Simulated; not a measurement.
# PH− (quartet): correlated methods under varied settings at distance P1–H2 = 4.278 Å

What do other methods and options give for PH− (quartet) at this geometry, and how long do they take?

Program: an electronic-structure code, Gaussian basis. Level of theory: the settings change from run to run. These are calculated values, not measurements.

15 further runs of the same task are left out: 14 that didn't finish, 1 set aside as unsound or not needed.

## (1) The geometry

The geometry derives from a PBE0/def2-TZVPD stationary point (not a proven minimum). One bond is set to the value named and the two fragments are kept rigid.

2 atoms, charge -1, spin multiplicity 4.

Atoms are counted from 1 here; the program's logs count them from 0.

No contacts short enough for the rule that draws bonds.

## (2) BCCD(T) on ROHF/def2-SVPD

in.yaml reads:

```yaml
crystal:
  periodic: [false, false, false]
  atoms:
    - {symbol: P, position_ang: [0.000000, 0.000000, 0.000000]}
    - {symbol: H, position_ang: [0.000000, 0.000000, 4.278000]}
basis:
  gaussian: {orbitals: def2-SVPD}
total_charge: -1
magnetization: {spin_polarized: false, initial_magnetization: 3}
correlation: {method: bccd_t, electrons: all}
accuracy: high
scf: {omitted_lower_state_checks: [cluster_reference]}
output: {forces: true}
```

On the command line:

```console
$ dft run in.yaml --threads 1 --pin off --events-out ev --progress --plain --max-ram 2393MiB
```

Log:

```text
Functional definition: HF
  name "HF"
  cite "Fock, Z. Phys. 61, 126 (1930) doi:10.1007/BF01340294"
  parent pbe
  exchange = exact_x
  correlation = 0
these checks for a lower state are left out or cut short: cluster_reference
470 factors; integrals over basis functions are off by at most 3.7e-9 eV
mean field evaluation 1: about -9279.0271 eV, gradient 1.4e1 eV
mean field evaluation 2: about -9279.0440 eV, gradient 1.4e1 eV
mean field evaluation 4: about -9280.0729 eV, gradient 8.2e0 eV
mean field evaluation 8: about -9280.1598 eV, gradient 7.4e0 eV
mean field evaluation 16: about -9280.5664 eV, gradient 2.0e-8 eV
mean field evaluation 32: about -9280.4306 eV, gradient 1.9e-8 eV
mean field evaluation 64: about -9278.4242 eV, gradient 1.6e1 eV
mean field evaluation 96: about -9280.3470 eV, gradient 9.6e-6 eV
mean field -9280.56642087 eV, -341.0545253732 hartree, gradient 1.6e-8 eV, S^2 3.750000; 7 other end points of the search recorded, 0 dependent functions left out
reference -9280.56642087 eV, -341.0545253732 hartree; 10, 7 occupied and 22, 25 virtual orbitals, 470 factors
second order -2.70623289 eV of doubles, -0.00723289 eV of singles
cycle   1  -3.24628991 eV  change   -5.3e-1 eV  update   6.5e-2
cycle   2  -3.42278203 eV  change   -1.8e-1 eV  update   2.4e-2
cycle   3  -3.43931551 eV  change   -1.7e-2 eV  update   2.1e-2
cycle   4  -3.44716460 eV  change   -7.8e-3 eV  update   1.7e-2
cycle   5  -3.46126378 eV  change   -1.4e-2 eV  update   1.5e-2
cycle   6  -3.46894899 eV  change   -7.7e-3 eV  update   1.1e-2
cycle   7  -3.45558886 eV  change    1.3e-2 eV  update   8.5e-3
cycle   8  -3.45131594 eV  change    4.3e-3 eV  update   5.1e-3
cycle   9  -3.45801524 eV  change   -6.7e-3 eV  update   2.4e-3
cycle  10  -3.44941812 eV  change    8.6e-3 eV  update   1.7e-3
cycle  11  -3.44839107 eV  change    1.0e-3 eV  update   4.7e-4
cycle  12  -3.44928690 eV  change   -9.0e-4 eV  update   3.3e-4
cycle  13  -3.44987575 eV  change   -5.9e-4 eV  update   1.5e-4
cycle  14  -3.44940018 eV  change    4.8e-4 eV  update   9.2e-5
cycle  15  -3.44943691 eV  change   -3.7e-5 eV  update   1.9e-5
cycle  16  -3.44945059 eV  change   -1.4e-5 eV  update   8.5e-6
cycle  17  -3.44945129 eV  change   -7.0e-7 eV  update   4.5e-6
cycle  18  -3.44945083 eV  change    4.6e-7 eV  update   2.1e-6
cycle  19  -3.44945003 eV  change    8.0e-7 eV  update   1.0e-6
cycle  20  -3.44944985 eV  change    1.7e-7 eV  update   5.5e-7
cycle  21  -3.44944991 eV  change   -5.8e-8 eV  update   3.2e-7
cycle  22  -3.44944996 eV  change   -4.5e-8 eV  update   1.5e-7
cycle  23  -3.44944990 eV  change    6.2e-8 eV  update   7.6e-8
cycle  24  -3.44944996 eV  change   -5.9e-8 eV  update   4.4e-8
cycle  25  -3.44944996 eV  change   -5.8e-9 eV  update   2.8e-8
cycle  26  -3.44944971 eV  change    2.5e-7 eV  update   5.9e-8
cycle  27  -3.44944966 eV  change    5.4e-8 eV  update   2.4e-8
cycle  28  -3.44944965 eV  change    8.7e-9 eV  update   1.1e-8
cycle  29  -3.44944965 eV  change    2.7e-9 eV  update   7.5e-9
cycle  30  -3.44944965 eV  change   7.4e-10 eV  update   4.9e-9
cycle  31  -3.44944965 eV  change    2.3e-9 eV  update   3.9e-9
cycle  32  -3.44944965 eV  change   8.4e-10 eV  update   2.9e-9
cycle  33  -3.44944964 eV  change    1.4e-9 eV  update   2.3e-9
cycle  34  -3.44944964 eV  change   6.2e-10 eV  update   1.1e-9
perturbative correction -0.07765756 eV, -0.0028538628 hartree
the calculation of the forces begins
Total energy: -9284.09352808 eV, -341.1841441722 hartree
Atom 0 at     0.000000     0.000000     0.000000 Å, force     0.000000     0.000000     0.354050 eV/Å
Atom 1 at     0.000000     0.000000     4.278000 Å, force    -0.000000    -0.000000    -0.354050 eV/Å
Dipole moment:     0.000000     0.000000    -2.953385 e Å
Checks for a lower state left out: cluster_reference
```

It took 7 s on 1 thread of Arm Neoverse V2, shared host.

From the report: correlation -3.5271 eV; largest double amplitude 0.06.

## (3) CCSDT(Q)/B on ROHF/def2-mTZVP

in.yaml reads:

```yaml
crystal:
  periodic: [false, false, false]
  atoms:
    - {symbol: P, position_ang: [0.000000, 0.000000, 0.000000]}
    - {symbol: H, position_ang: [0.000000, 0.000000, 4.278000]}
basis:
  gaussian: {orbitals: def2-mTZVP}
total_charge: -1
magnetization: {spin_polarized: false, initial_magnetization: 3}
hamiltonian: {pseudopotentials: {relativity: scalar}}
correlation: {method: ccsdt_q_b, electrons: outside_noble_gas, diis_vectors: 1}
scf: {omitted_lower_state_checks: [cluster_reference]}
output: {forces: true}
```

Launched as before.

Log:

```text
Functional definition: HF
  name "HF"
  cite "Fock, Z. Phys. 61, 126 (1930) doi:10.1007/BF01340294"
  parent pbe
  exchange = exact_x
  correlation = 0
these checks for a lower state are left out or cut short: cluster_reference
331 factors; integrals over basis functions are off by at most 2.1e-7 eV
mean field evaluation 1: about -9301.4874 eV, gradient 1.6e1 eV
mean field evaluation 2: about -9301.4949 eV, gradient 1.6e1 eV
mean field evaluation 4: about -9303.0115 eV, gradient 9.7e0 eV
mean field evaluation 8: about -9303.0113 eV, gradient 9.7e0 eV
mean field evaluation 16: about -9303.8650 eV, gradient 5.6e-5 eV
mean field evaluation 32: about -9303.8968 eV, gradient 2.9e-3 eV
mean field evaluation 64: about -9303.8965 eV, gradient 6.4e-2 eV
mean field evaluation 96: about -9303.8638 eV, gradient 2.5e-3 eV
mean field -9303.89684590 eV, -341.9119026791 hartree, gradient 2.7e-10 eV, S^2 3.750000; 9 other end points of the search recorded, 0 dependent functions left out
5 core orbitals not correlated: weight in the atoms' cores, before any rotation towards them, 1.000 or more for the frozen orbitals, at most 0.000 for the correlated occupied ones
reference -9303.89684590 eV, -341.9119026791 hartree; 5, 2 occupied and 15, 18 virtual orbitals, 331 factors
second order -1.93267235 eV of doubles, -0.05679248 eV of singles
cycle   1  -2.32269290 eV  change   -3.3e-1 eV  update   5.5e-2
cycle   2  -2.48486151 eV  change   -1.6e-1 eV  update   3.3e-2
cycle   3  -2.50779532 eV  change   -2.3e-2 eV  update   2.9e-2
cycle   4  -2.54869318 eV  change   -4.1e-2 eV  update   2.7e-2
cycle   5  -2.54186987 eV  change    6.8e-3 eV  update   2.6e-2
cycle   6  -2.54689539 eV  change   -5.0e-3 eV  update   2.3e-2
cycle   7  -2.54777989 eV  change   -8.8e-4 eV  update   2.4e-2
cycle   8  -2.55534657 eV  change   -7.6e-3 eV  update   2.3e-2
cycle   9  -2.56666842 eV  change   -1.1e-2 eV  update   2.3e-2
cycle  10  -2.58304771 eV  change   -1.6e-2 eV  update   2.0e-2
cycle  11  -2.58069310 eV  change    2.4e-3 eV  update   1.9e-2
cycle  12  -2.58546197 eV  change   -4.8e-3 eV  update   1.8e-2
cycle  13  -2.58868934 eV  change   -3.2e-3 eV  update   1.8e-2
cycle  14  -2.60184946 eV  change   -1.3e-2 eV  update   1.6e-2
cycle  15  -2.60621507 eV  change   -4.4e-3 eV  update   1.6e-2
cycle  16  -2.61200783 eV  change   -5.8e-3 eV  update   1.3e-2
cycle  17  -2.61260113 eV  change   -5.9e-4 eV  update   1.4e-2
cycle  18  -2.61747476 eV  change   -4.9e-3 eV  update   1.3e-2
cycle  19  -2.62426244 eV  change   -6.8e-3 eV  update   1.2e-2
cycle  20  -2.63203500 eV  change   -7.8e-3 eV  update   1.0e-2
cycle  21  -2.63143498 eV  change    6.0e-4 eV  update   1.0e-2
cycle  22  -2.63415846 eV  change   -2.7e-3 eV  update   9.1e-3
cycle  23  -2.63684259 eV  change   -2.7e-3 eV  update   8.9e-3
cycle  24  -2.64339800 eV  change   -6.6e-3 eV  update   8.0e-3
cycle  25  -2.64432727 eV  change   -9.3e-4 eV  update   7.9e-3
cycle  26  -2.64665759 eV  change   -2.3e-3 eV  update   6.6e-3
cycle  27  -2.64747598 eV  change   -8.2e-4 eV  update   6.6e-3
cycle  28  -2.65075518 eV  change   -3.3e-3 eV  update   6.0e-3
cycle  29  -2.65350349 eV  change   -2.7e-3 eV  update   5.9e-3
cycle  30  -2.65593983 eV  change   -2.4e-3 eV  update   5.0e-3
cycle  31  -2.65612089 eV  change   -1.8e-4 eV  update   5.0e-3
cycle  32  -2.65759921 eV  change   -1.5e-3 eV  update   4.3e-3
cycle  33  -2.65979225 eV  change   -2.2e-3 eV  update   4.2e-3
cycle  34  -2.66229715 eV  change   -2.5e-3 eV  update   3.7e-3
cycle  35  -2.66228254 eV  change    1.5e-5 eV  update   3.8e-3
cycle  36  -2.66321798 eV  change   -9.4e-4 eV  update   3.0e-3
cycle  37  -2.66418038 eV  change   -9.6e-4 eV  update   2.9e-3
cycle  38  -2.66612046 eV  change   -1.9e-3 eV  update   2.6e-3
cycle  39  -2.66644923 eV  change   -3.3e-4 eV  update   2.8e-3
cycle  40  -2.66714293 eV  change   -6.9e-4 eV  update   2.2e-3
cycle  41  -2.66752750 eV  change   -3.8e-4 eV  update   2.1e-3
cycle  42  -2.66864212 eV  change   -1.1e-3 eV  update   1.9e-3
cycle  43  -2.66936542 eV  change   -7.2e-4 eV  update   2.0e-3
cycle  44  -2.66994897 eV  change   -5.8e-4 eV  update   1.7e-3
cycle  45  -2.67012595 eV  change   -1.8e-4 eV  update   1.6e-3
cycle  46  -2.67067517 eV  change   -5.5e-4 eV  update   1.3e-3
cycle  47  -2.67139403 eV  change   -7.2e-4 eV  update   1.3e-3
cycle  48  -2.67196655 eV  change   -5.7e-4 eV  update   1.2e-3
cycle  49  -2.67202953 eV  change   -6.3e-5 eV  update   1.2e-3
cycle  50  -2.67232903 eV  change   -3.0e-4 eV  update   9.2e-4
cycle  51  -2.67276778 eV  change   -4.4e-4 eV  update   9.1e-4
cycle  52  -2.67328927 eV  change   -5.2e-4 eV  update   8.4e-4
cycle  53  -2.67333332 eV  change   -4.4e-5 eV  update   8.9e-4
cycle  54  -2.67352964 eV  change   -2.0e-4 eV  update   6.6e-4
cycle  55  -2.67372783 eV  change   -2.0e-4 eV  update   6.2e-4
cycle  56  -2.67411306 eV  change   -3.9e-4 eV  update   5.7e-4
cycle  57  -2.67421540 eV  change   -1.0e-4 eV  update   6.2e-4
cycle  58  -2.67435329 eV  change   -1.4e-4 eV  update   5.0e-4
cycle  59  -2.67444242 eV  change   -8.9e-5 eV  update   4.5e-4
cycle  60  -2.67466886 eV  change   -2.3e-4 eV  update   3.9e-4
cycle  61  -2.67482602 eV  change   -1.6e-4 eV  update   4.2e-4
cycle  62  -2.67493715 eV  change   -1.1e-4 eV  update   3.7e-4
cycle  63  -2.67498146 eV  change   -4.4e-5 eV  update   3.4e-4
cycle  64  -2.67509693 eV  change   -1.2e-4 eV  update   2.7e-4
cycle  65  -2.67524493 eV  change   -1.5e-4 eV  update   2.8e-4
cycle  66  -2.67535227 eV  change   -1.1e-4 eV  update   2.6e-4
cycle  67  -2.67537084 eV  change   -1.9e-5 eV  update   2.6e-4
cycle  68  -2.67543322 eV  change   -6.2e-5 eV  update   1.9e-4
cycle  69  -2.67552677 eV  change   -9.4e-5 eV  update   1.9e-4
cycle  70  -2.67562707 eV  change   -1.0e-4 eV  update   1.8e-4
cycle  71  -2.67563754 eV  change   -1.0e-5 eV  update   1.8e-4
cycle  72  -2.67567725 eV  change   -4.0e-5 eV  update   1.3e-4
cycle  73  -2.67572152 eV  change   -4.4e-5 eV  update   1.3e-4
cycle  74  -2.67579920 eV  change   -7.8e-5 eV  update   1.2e-4
cycle  75  -2.67581740 eV  change   -1.8e-5 eV  update   1.3e-4
cycle  76  -2.67584474 eV  change   -2.7e-5 eV  update   1.0e-4
cycle  77  -2.67586454 eV  change   -2.0e-5 eV  update   9.1e-5
cycle  78  -2.67591253 eV  change   -4.8e-5 eV  update   7.9e-5
cycle  79  -2.67594120 eV  change   -2.9e-5 eV  update   8.6e-5
cycle  80  -2.67596217 eV  change   -2.1e-5 eV  update   7.5e-5
cycle  81  -2.67597212 eV  change   -9.9e-6 eV  update   6.8e-5
cycle  82  -2.67599711 eV  change   -2.5e-5 eV  update   5.5e-5
cycle  83  -2.67602633 eV  change   -2.9e-5 eV  update   5.7e-5
cycle  84  -2.67604608 eV  change   -2.0e-5 eV  update   5.4e-5
cycle  85  -2.67605048 eV  change   -4.4e-6 eV  update   5.1e-5
cycle  86  -2.67606357 eV  change   -1.3e-5 eV  update   3.8e-5
cycle  87  -2.67608345 eV  change   -2.0e-5 eV  update   3.8e-5
cycle  88  -2.67610254 eV  change   -1.9e-5 eV  update   3.6e-5
cycle  89  -2.67610458 eV  change   -2.0e-6 eV  update   3.7e-5
cycle  90  -2.67611260 eV  change   -8.0e-6 eV  update   2.7e-5
cycle  91  -2.67612255 eV  change   -9.9e-6 eV  update   2.6e-5
cycle  92  -2.67613813 eV  change   -1.6e-5 eV  update   2.4e-5
cycle  93  -2.67614094 eV  change   -2.8e-6 eV  update   2.6e-5
cycle  94  -2.67614644 eV  change   -5.5e-6 eV  update   2.0e-5
cycle  95  -2.67615084 eV  change   -4.4e-6 eV  update   1.8e-5
cycle  96  -2.67616100 eV  change   -1.0e-5 eV  update   1.6e-5
cycle  97  -2.67616587 eV  change   -4.9e-6 eV  update   1.8e-5
cycle  98  -2.67616988 eV  change   -4.0e-6 eV  update   1.5e-5
cycle  99  -2.67617206 eV  change   -2.2e-6 eV  update   1.3e-5
cycle 100  -2.67617755 eV  change   -5.5e-6 eV  update   1.1e-5
cycle 101  -2.67618311 eV  change   -5.6e-6 eV  update   1.2e-5
cycle 102  -2.67618666 eV  change   -3.5e-6 eV  update   1.1e-5
cycle 103  -2.67618773 eV  change   -1.1e-6 eV  update   1.0e-5
cycle 104  -2.67619055 eV  change   -2.8e-6 eV  update   7.6e-6
cycle 105  -2.67619467 eV  change   -4.1e-6 eV  update   7.7e-6
cycle 106  -2.67619806 eV  change   -3.4e-6 eV  update   7.4e-6
cycle 107  -2.67619855 eV  change   -4.9e-7 eV  update   7.3e-6
cycle 108  -2.67620025 eV  change   -1.7e-6 eV  update   5.3e-6
cycle 109  -2.67620246 eV  change   -2.2e-6 eV  update   5.2e-6
cycle 110  -2.67620541 eV  change   -2.9e-6 eV  update   4.8e-6
cycle 111  -2.67620587 eV  change   -4.6e-7 eV  update   5.2e-6
cycle 112  -2.67620697 eV  change   -1.1e-6 eV  update   3.9e-6
cycle 113  -2.67620794 eV  change   -9.7e-7 eV  update   3.6e-6
cycle 114  -2.67620994 eV  change   -2.0e-6 eV  update   3.2e-6
cycle 115  -2.67621079 eV  change   -8.5e-7 eV  update   3.5e-6
cycle 116  -2.67621157 eV  change   -7.8e-7 eV  update   2.9e-6
cycle 117  -2.67621206 eV  change   -4.9e-7 eV  update   2.7e-6
cycle 118  -2.67621321 eV  change   -1.1e-6 eV  update   2.3e-6
cycle 119  -2.67621425 eV  change   -1.0e-6 eV  update   2.4e-6
cycle   1  -2.67621532 eV  update   2.0e-6
cycle   2  -2.67621585 eV  change   -5.3e-7 eV  update   1.7e-6
cycle   3  -2.67621616 eV  change   -3.1e-7 eV  update   1.6e-6
cycle   4  -2.67621680 eV  change   -6.4e-7 eV  update   1.4e-6
cycle   5  -2.67621723 eV  change   -4.3e-7 eV  update   1.4e-6
cycle   6  -2.67621767 eV  change   -4.3e-7 eV  update   1.3e-6
cycle   7  -2.67621784 eV  change   -1.8e-7 eV  update   1.2e-6
cycle   8  -2.67621823 eV  change   -3.9e-7 eV  update   9.8e-7
cycle   9  -2.67621859 eV  change   -3.6e-7 eV  update   1.0e-6
cycle  10  -2.67621897 eV  change   -3.8e-7 eV  update   9.1e-7
cycle  11  -2.67621908 eV  change   -1.1e-7 eV  update   9.1e-7
cycle  12  -2.67621933 eV  change   -2.5e-7 eV  update   7.1e-7
cycle  13  -2.67621956 eV  change   -2.4e-7 eV  update   7.1e-7
cycle  14  -2.67621988 eV  change   -3.2e-7 eV  update   6.4e-7
cycle  15  -2.67621997 eV  change   -8.9e-8 eV  update   6.7e-7
cycle  16  -2.67622014 eV  change   -1.7e-7 eV  update   5.3e-7
cycle  17  -2.67622027 eV  change   -1.4e-7 eV  update   5.1e-7
cycle  18  -2.67622051 eV  change   -2.4e-7 eV  update   4.5e-7
cycle  19  -2.67622060 eV  change   -9.6e-8 eV  update   4.8e-7
cycle  20  -2.67622073 eV  change   -1.2e-7 eV  update   4.0e-7
cycle  21  -2.67622080 eV  change   -7.5e-8 eV  update   3.8e-7
cycle  22  -2.67622096 eV  change   -1.5e-7 eV  update   3.2e-7
cycle  23  -2.67622106 eV  change   -1.0e-7 eV  update   3.4e-7
cycle  24  -2.67622116 eV  change   -1.0e-7 eV  update   3.0e-7
cycle  25  -2.67622120 eV  change   -4.3e-8 eV  update   2.9e-7
cycle  26  -2.67622129 eV  change   -9.4e-8 eV  update   2.3e-7
cycle  27  -2.67622138 eV  change   -8.5e-8 eV  update   2.4e-7
cycle  28  -2.67622147 eV  change   -8.8e-8 eV  update   2.1e-7
cycle  29  -2.67622149 eV  change   -2.6e-8 eV  update   2.1e-7
cycle  30  -2.67622155 eV  change   -5.9e-8 eV  update   1.7e-7
cycle  31  -2.67622161 eV  change   -5.7e-8 eV  update   1.7e-7
cycle  32  -2.67622168 eV  change   -7.4e-8 eV  update   1.5e-7
cycle  33  -2.67622170 eV  change   -2.1e-8 eV  update   1.6e-7
cycle  34  -2.67622174 eV  change   -4.0e-8 eV  update   1.2e-7
cycle  35  -2.67622178 eV  change   -3.3e-8 eV  update   1.2e-7
cycle  36  -2.67622183 eV  change   -5.6e-8 eV  update   1.1e-7
cycle  37  -2.67622185 eV  change   -2.2e-8 eV  update   1.1e-7
cycle  38  -2.67622188 eV  change   -2.9e-8 eV  update   9.4e-8
cycle  39  -2.67622190 eV  change   -1.8e-8 eV  update   8.9e-8
cycle  40  -2.67622194 eV  change   -3.7e-8 eV  update   7.7e-8
cycle  41  -2.67622196 eV  change   -2.3e-8 eV  update   8.1e-8
cycle  42  -2.67622199 eV  change   -2.4e-8 eV  update   7.0e-8
cycle  43  -2.67622200 eV  change   -1.0e-8 eV  update   6.7e-8
cycle  44  -2.67622202 eV  change   -2.3e-8 eV  update   5.5e-8
cycle  45  -2.67622204 eV  change   -2.0e-8 eV  update   5.7e-8
cycle  46  -2.67622206 eV  change   -2.1e-8 eV  update   5.1e-8
cycle  47  -2.67622207 eV  change   -6.3e-9 eV  update   5.1e-8
cycle  48  -2.67622208 eV  change   -1.4e-8 eV  update   4.0e-8
cycle  49  -2.67622209 eV  change   -1.4e-8 eV  update   4.0e-8
cycle  50  -2.67622211 eV  change   -1.7e-8 eV  update   3.6e-8
cycle  51  -2.67622212 eV  change   -4.8e-9 eV  update   3.8e-8
cycle  52  -2.67622213 eV  change   -9.5e-9 eV  update   3.0e-8
cycle  53  -2.67622213 eV  change   -8.0e-9 eV  update   2.9e-8
cycle  54  -2.67622215 eV  change   -1.3e-8 eV  update   2.6e-8
cycle  55  -2.67622215 eV  change   -4.9e-9 eV  update   2.7e-8
cycle  56  -2.67622216 eV  change   -6.9e-9 eV  update   2.2e-8
cycle  57  -2.67622216 eV  change   -4.4e-9 eV  update   2.1e-8
cycle  58  -2.67622217 eV  change   -8.9e-9 eV  update   1.8e-8
cycle  59  -2.67622218 eV  change   -5.3e-9 eV  update   1.9e-8
cycle  60  -2.67622218 eV  change   -5.5e-9 eV  update   1.7e-8
cycle  61  -2.67622219 eV  change   -2.5e-9 eV  update   1.6e-8
cycle  62  -2.67622219 eV  change   -5.4e-9 eV  update   1.3e-8
perturbative correction -0.00622426 eV, -0.0002287374 hartree
the calculation of the forces begins
Total energy: -9306.57929236 eV, -342.0104807680 hartree
Relativity: scalar
Atom 0 at     0.000000     0.000000     0.000000 Å, force    -0.000000    -0.000000     0.225737 eV/Å
Atom 1 at     0.000000     0.000000     4.278000 Å, force     0.000000    -0.000000    -0.225737 eV/Å
Dipole moment:    -0.000000    -0.000000    -1.753464 e Å
Checks for a lower state left out: cluster_reference
```

It took 16 s on 1 thread of Arm Neoverse V2, shared host.

From the report: correlation -2.6824 eV; T1 0.178; largest double amplitude 0.17.

(Part 1 of 2 ends here.)
